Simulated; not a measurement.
Question: GeS in space group Pnma (No. 62; Ge on 4c, S on 4c) is relaxed with r²SCAN (plane waves, PAW). What lattice parameters of the conventional cell result?

Answer: a = 8.335 Å, b = 3.589 Å, c = 5.853 Å.

Question: Give the free coordinates with the occupied sites.

Answer: In one choice of origin and axes:

| atom | site | symmetry | x | y | z |
|---|---|---|---|---|---|
| Ge | 4c | .m. | 0.0165 | 0.2500 | 0.7448 |
| S | 4c | .m. | 0.3311 | 0.2500 | 0.4188 |

Question: Is it a metal or does it have a gap at this level?

Answer: A gap of 0.93 eV, indirect.

Measured, for comparison: gap (eV) 1.65 [room temperature; as given in M. J. van Setten, M. Giantomassi, X. Gonze et al., Physical review. B. (2017), arXiv:1709.07349] against 0.93 (0.92 with spin–orbit coupling); HSE06 1.27. The calculation is for a static lattice.

Symmetry was held in the r²SCAN relaxation. The volume moved by 57 % from the start of the relaxation. Scalar-relativistic: spin–orbit coupling is off unless named, which matters more the heavier the elements.

Potentials: the later of the program's two PAW sets.
